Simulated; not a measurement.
# N2 (triplet): trial inputs and their diagnosis at distance N1–N2 = 1.529 Å

2 inputs are run for N2 (triplet) as typed; the log has to tell whether the result can be used and what must change.

Program: an electronic-structure code, Gaussian basis. Level of theory: the settings change from run to run. These are calculated values, not measurements.

36 further runs of the same task are left out: 4 for a known fault of the program, 23 that didn't finish, 9 set aside as unsound or not needed. Runs told in other sessions of the task aren't counted.

### 1 The geometry

The geometry derives from a PBE0/def2-TZVP stationary point (not a proven minimum). One bond is set to the value named and the two fragments are kept rigid.

2 atoms, charge 0, spin multiplicity 3.

Atoms are counted from 1 here; the program's logs count them from 0.

Bond lengths: N1–N2 1.529 Å.

Coordinates:

```xyz
2
N2
N     0.0000    0.0000    0.0000
N     0.0000    0.0000    1.5290
```

### 2 Input 1

in.yaml

```yaml
crystal:
  periodic: [false, false, false]
  atoms:
    - {symbol: N, position_ang: [0.000000, 0.000000, 0.000000]}
    - {symbol: N, position_ang: [0.000000, 0.000000, 1.529000]}
basis:
  gaussian: {orbitals: 6-31G}
magnetization: {spin_polarized: false, initial_magnetization: 2}
correlation: {method: sc_nevpt2, electrons: all, active_space: {window: {electrons: 10, orbitals: 6}}}
output: {forces: true}
```

Command:

```
$ dft run in.yaml --threads 1 --pin off --events-out ev --progress --plain --max-ram 2393MiB
```

Standard output:

```text
Functional definition: HF
  name "HF"
  cite "Fock, Z. Phys. 61, 126 (1930) doi:10.1007/BF01340294"
  parent pbe
  exchange = exact_x
  correlation = 0
267 factors; integrals over basis functions are off by at most 6.4e-5 eV
mean field evaluation 1: about -2954.2957 eV, gradient 8.7e0 eV
mean field evaluation 2: about -2954.2997 eV, gradient 8.7e0 eV
mean field evaluation 4: about -2954.5966 eV, gradient 4.7e-1 eV
mean field evaluation 8: about -2954.5973 eV, gradient 5.5e-4 eV
mean field evaluation 16: about -2954.7904 eV, gradient 1.3e0 eV
mean field evaluation 32: about -2955.7622 eV, gradient 1.3e-4 eV
mean field evaluation 64: about -2955.7651 eV, gradient 4.9e-1 eV
mean field evaluation 96: about -2954.5973 eV, gradient 2.0e-5 eV
mean field -2955.76215669 eV, -108.6222557710 hartree, gradient 1.5e-6 eV, S^2 2.000000; 8 other end points of the search recorded, 0 dependent functions left out
reference -2955.76215669 eV, -108.6222557710 hartree; 8, 6 occupied and 10, 12 virtual orbitals, 267 factors
state -2955.77069729 eV, -108.6225696321 hartree
state -2955.77069729 eV, -108.6225696321 hartree; corrected -2960.49867088 eV, -108.7963194568 hartree
state -2955.43590748 eV, -108.6102663337 hartree
state -2955.43590748 eV, -108.6102663337 hartree; corrected -2958.86202964 eV, -108.7361740006 hartree
state -2955.77069729 eV, -108.6225696321 hartree; corrected -2960.49867088 eV, -108.7963194568 hartree
the calculation of the forces begins
Error: an active orbital is full or empty, and SC-NEVPT2 has no forces then: leave it out of the active space
```

It took 0.3 s on 1 thread of Arm Neoverse V1, shared host.

**Diagnosis.** The run stopped with an error. It says: «an active orbital is full or empty, and SC-NEVPT2 has no forces then: leave it out of the active space». Cure: drop the forces, or choose an active space whose orbitals are all partly filled.

### 3 Input 2

in.yaml

```yaml
crystal:
  periodic: [false, false, false]
  atoms:
    - {symbol: N, position_ang: [0.000000, 0.000000, 0.000000]}
    - {symbol: N, position_ang: [0.000000, 0.000000, 1.529000]}
basis:
  gaussian: {orbitals: def2-SVP}
magnetization: {spin_polarized: false, initial_magnetization: 2}
correlation: {method: fic_mrcisd_q, electrons: outside_noble_gas}
scf: {lower_state_search: off}
```

The command is unchanged.

Standard output:

```text
Error: this correlation method needs an active space: name one as the reference
```

Wall time 0.03 s (1 thread of Arm Neoverse V1, shared host).

Diagnosis: The run was refused. This method needs an active space and has none. To mend it, add an active_space block.

### 4 Summary

```csv
input,level,ended,cause,time
1,"NEVPT2(10,6)/6-31G",stopped by an error,"an active orbital is full or empty, and SC-NEVPT2 has no forces then: leave it out of the active space",0.3 s
2,'fic_mrcisd_q'/def2-SVP,refused,this method needs an active space and has none,0.03 s
```

1 stopped by an error, 1 refused.
